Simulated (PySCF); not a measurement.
**The 18-electron isoelectronic series, non-relativistic**

All values are computed (PySCF 2.14, energy differences of UHF-based or UKS calculations, no spin-orbit coupling). Each ion has its own even-tempered basis scaled to its charge (21s15p6d5f for the first); frozen: 1s2. Ionisation energies in eV.

```tsv
ion	configuration	UHF	LDA	PBE	PBE0	r2SCAN	MP2 (outer shells)	CCSD (outer shells)	NIST (with spin-orbit, Breit and QED)
Ar	[Ar] (1S)	14.592	16.004	15.722	15.734	15.786	15.377	n/a	15.760
Cr⁶⁺	[Ar] (1S)	159.06	160.49	160.23	160.34	160.51	159.90	n/a	160.29 ± 0.06 (s)
Ge¹⁴⁺	[Ar] (1S)	526.64	528.15	527.95	528.10	528.39	527.54	527.40	527.9 ± 1.6 (s)
Zr²²⁺	[Ar] (1S)	1089.2	1090.7	1090.6	1090.8	1091.1	1090.0	1089.9	1092 ± 3 (s)
Cd³⁰⁺	[Ar] (1S)	1845.8	1847.2	1847.3	1847.4	1847.9	1846.7	1846.6	1852 ± 5 (s)
Ba³⁸⁺	[Ar] (1S)	2796.2	2797.5	2797.7	2797.9	2798.4	2797.1	2796.9	2814 ± 4 (t)
Sm⁴⁴⁺	[Ar] (1S)	3636.1	3637.3	3637.7	3637.8	3638.5	3636.9	3636.8	3669 ± 4 (t)
Yb⁵²⁺	[Ar] (1S)	4925.4	4926.5	4927.0	4927.2	4927.9	4926.3	4926.2	4988 ± 4 (t)
Pt⁶⁰⁺	[Ar] (1S)	6408.1	6409.0	6409.7	6409.9	6410.6	6408.9	6408.8	6517 ± 10 (t)
Rn⁶⁸⁺	[Ar] (1S)	8084.2	8084.9	8085.8	8086.0	8086.8	8085.0	8084.9	8260 ± 50 (t)
U⁷⁴⁺	[Ar] (1S)	9468.3	9468.9	9470.0	9470.1	9471.0	9469.1	9469.0	9720 ± 90 (t)
Fm⁸²⁺	[Ar] (1S)	11483.1	11483.5	11484.7	11484.9	11485.8	11483.9	11483.8	11850 ± 170 (t)
Hs⁹⁰⁺	[Ar] (1S)	13691.2	13691.5	13692.9	13693.0	13694.0	13692.0	13691.9	14200 ± 300 (t)
```

Each ion has its own basis, so a series isn't perfectly smooth.

NIST values marked (s) are semi-empirical, (t) theoretical. Open shells are high-spin determinants of the terms that Hund's rules give.

All relativistic terms are absent from the calculated values; where these lie close to NIST, scalar and spin-orbit shifts of opposite sign can cancel.
